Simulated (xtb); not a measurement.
xtb input (GFN2-xTB):

```bash
xtb mol.xyz --gfn 2 --ohess tight --chrg -1 --uhf 1
```
mol.xyz:
```
3

C     -0.02252941     0.02206637     0.03525229
N      1.08022642     0.02330931     0.01350523
H     -1.10004393     0.01641468    -0.02709085
```

Output:

```
-----------------------------------------------------------
     |                   =====================                   |
     |                           x T B                           |
     |                   =====================                   |
     |                         S. Grimme                         |
     |          Mulliken Center for Theoretical Chemistry        |
     |                    University of Bonn                     |
      -----------------------------------------------------------

   xtb is free software: you can redistribute it and/or modify it under
   the terms of the GNU Lesser General Public License as published by
   the Free Software Foundation, either version 3 of the License, or
   (at your option) any later version.

   xtb is distributed in the hope that it will be useful,
   but WITHOUT ANY WARRANTY; without even the implied warranty of
   MERCHANTABILITY or FITNESS FOR A PARTICULAR PURPOSE.  See the
   GNU Lesser General Public License for more details.

   Cite this work as:
   * C. Bannwarth, E. Caldeweyher, S. Ehlert, A. Hansen, P. Pracht,
     J. Seibert, S. Spicher, S. Grimme, WIREs Comput. Mol. Sci., 2020, 11,
     e01493. DOI: 10.1002/wcms.1493

   for GFN2-xTB:
   * C. Bannwarth, S. Ehlert and S. Grimme., J. Chem. Theory Comput., 2019,
     15, 1652-1671. DOI: 10.1021/acs.jctc.8b01176
   for GFN1-xTB:
   * S. Grimme, C. Bannwarth, P. Shushkov, J. Chem. Theory Comput., 2017,
     13, 1989-2009. DOI: 10.1021/acs.jctc.7b00118
   for GFN0-xTB:
   * P. Pracht, E. Caldeweyher, S. Ehlert, S. Grimme, ChemRxiv, 2019, preprint.
     DOI: 10.26434/chemrxiv.8326202.v1
   for GFN-FF:
   * S. Spicher and S. Grimme, Angew. Chem. Int. Ed., 2020, 59, 15665-15673.
     DOI: 10.1002/anie.202004239

   for ALPB and GBSA implicit solvation:
   * S. Ehlert, M. Stahn, S. Spicher, S. Grimme, J. Chem. Theory Comput.,
     2021, 17, 4250-4261. DOI: 10.1021/acs.jctc.1c00471

   for ddCOSMO and CPCM-X implicit solvation:
   * M. Stahn, S. Ehlert, S. Grimme, J. Phys. Chem. A,
     2023, XX, XXXX-XXXX. DOI: 10.1021/acs.jpca.3c04382

   for DFT-D4:
   * E. Caldeweyher, C. Bannwarth and S. Grimme, J. Chem. Phys., 2017,
     147, 034112. DOI: 10.1063/1.4993215
   * E. Caldeweyher, S. Ehlert, A. Hansen, H. Neugebauer, S. Spicher,
     C. Bannwarth and S. Grimme, J. Chem. Phys., 2019, 150, 154122.
     DOI: 10.1063/1.5090222
   * E. Caldeweyher, J.-M. Mewes, S. Ehlert and S. Grimme, Phys. Chem. Chem. Phys.
     2020, 22, 8499-8512. DOI: 10.1039/D0CP00502A

   for sTDA-xTB:
   * S. Grimme and C. Bannwarth, J. Chem. Phys., 2016, 145, 054103.
     DOI: 10.1063/1.4959605

   in the mass-spec context:
   * V. Asgeirsson, C. Bauer and S. Grimme, Chem. Sci., 2017, 8, 4879.
[...]
 q only:       -0.711      -0.030       0.180
   full:       -1.150      -0.042      -0.022       2.926
molecular quadrupole (traceless):
                xx          xy          yy          xz          yz          zz
 q only:       -3.419      -0.038       1.839       0.275      -0.003       1.580
  q+dip:       -3.445      -0.053       1.933       0.466      -0.023       1.511
   full:       -4.173      -0.040       2.844       0.784      -0.080       1.329

           -------------------------------------------------
          |                Geometry Summary                 |
Molecule has the following symmetry elements: (sigma)
It seems to be the Cs point group
           -------------------------------------------------

      molecular mass/u    :       27.0253799
   center of mass at/Å    :        0.5004367       0.0256762       0.0818841
  moments of inertia/u·Å² :        0.8374471E+00   0.1152979E+02   0.1236724E+02
rotational constants/cm⁻¹ :        0.2012979E+02   0.1462094E+01   0.1363088E+01

 * 1 selected distances

     #   Z          #   Z                                           value/Å
     1   6 C        2   7 N                                       1.2220536 (max)

 * 1 distinct bonds (by element types)

   Z      Z             #   av. dist./Å        max./Å        min./Å
   6 C    7 N           1     1.2220536     1.2220536     1.2220536

           -------------------------------------------------
          |               Frequency Printout                |
           -------------------------------------------------
 projected vibrational frequencies (cm⁻¹)
eigval :       -0.00    -0.00    -0.00     0.00     0.00     0.00
eigval :     1062.62  1277.42  1929.33
 reduced masses (amu)
   1: 12.78   2: 10.06   3: 12.04   4: 13.82   5:  2.03   6: 12.11   7:  3.76   8:  3.58
   9: 10.90
 IR intensities (km·mol⁻¹)
   1: 30.29   2: 14.88   3:  3.20   4: 32.42   5:  5.45   6: 25.66   7: 53.99   8:******
   9: 18.38
 Raman intensities (Ä⁴*amu⁻¹)
   1:  0.00   2:  0.00   3:  0.00   4:  0.00   5:  0.00   6:  0.00   7:  0.00   8:  0.00
   9:  0.00
 output can be read by thermo (or use thermo option).
 writing <g98.out> molden fake output.
 recommended (thermochemical) frequency scaling factor: 1.0
           -------------------------------------------------
          |             Thermodynamic Functions             |
           -------------------------------------------------

cs  symmetry found (for desy threshold:  0.10E+00) used in thermo

          ...................................................
          :                      SETUP                      :
          :.................................................:
          :  # frequencies                           3      :
          :  # imaginary freq.                       0      :
          :  linear?                             false      :
          :  only rotor calc.                    false      :
          :  symmetry                               cs      :
          :  rotational number                       1      :
          :  scaling factor                  1.0000000      :
          :  rotor cutoff                   50.0000000 cm⁻¹ :
          :  imag. cutoff                  -20.0000000 cm⁻¹ :
          :.................................................:

    mode    ω/cm⁻¹     T·S(HO)/kcal·mol⁻¹    T·S(FR)/kcal·mol⁻¹   T·S(vib)
   ------------------------------------------------------------------------
   ------------------------------------------------------------------------

   temp. (K)  partition function   enthalpy   heat capacity  entropy
                                   cal/mol     cal/K/mol   cal/K/mol   J/K/mol
 298.15  VIB   1.01                   26.318      0.489      0.104
         ROT   835.                  888.752      2.981     16.349
         INT   842.                  915.071      3.470     16.454
         TR   0.136E+27             1481.254      4.968     35.802
         TOT                        2396.3247     8.4377    52.2557   218.6377

       T/K    H(0)-H(T)+PV         H(T)/Eh          T*S/Eh         G(T)/Eh
   ------------------------------------------------------------------------
    298.15    0.381879E-02    0.135451E-01    0.248284E-01   -0.112832E-01
   ------------------------------------------------------------------------

         :::::::::::::::::::::::::::::::::::::::::::::::::::::
         ::                  THERMODYNAMIC                  ::
         :::::::::::::::::::::::::::::::::::::::::::::::::::::
         :: total free energy          -5.599029817501 Eh   ::
         ::.................................................::
         :: total energy               -5.587746569583 Eh   ::
         :: zero point energy           0.009726319886 Eh   ::
Note: The following floating-point exceptions are signalling: IEEE_DENORMAL
normal termination of xtb
         :: G(RRHO) w/o ZPVE           -0.021009567804 Eh   ::
         :: G(RRHO) contrib.           -0.011283247918 Eh   ::
         :::::::::::::::::::::::::::::::::::::::::::::::::::::

optimized geometry written to: xtbopt.xyz

           -------------------------------------------------
          | TOTAL ENERGY               -5.587746569583 Eh   |
          | TOTAL ENTHALPY             -5.574201463266 Eh   |
          | TOTAL FREE ENERGY          -5.599029817501 Eh   |
          | GRADIENT NORM               0.000593856068 Eh/α |
          | HOMO-LUMO GAP               1.775198830494 eV   |
           -------------------------------------------------

------------------------------------------------------------------------
------------------------------------------------------------------------
 total:
 SCF:
 ANC optimizer:
 analytical hessian:
```
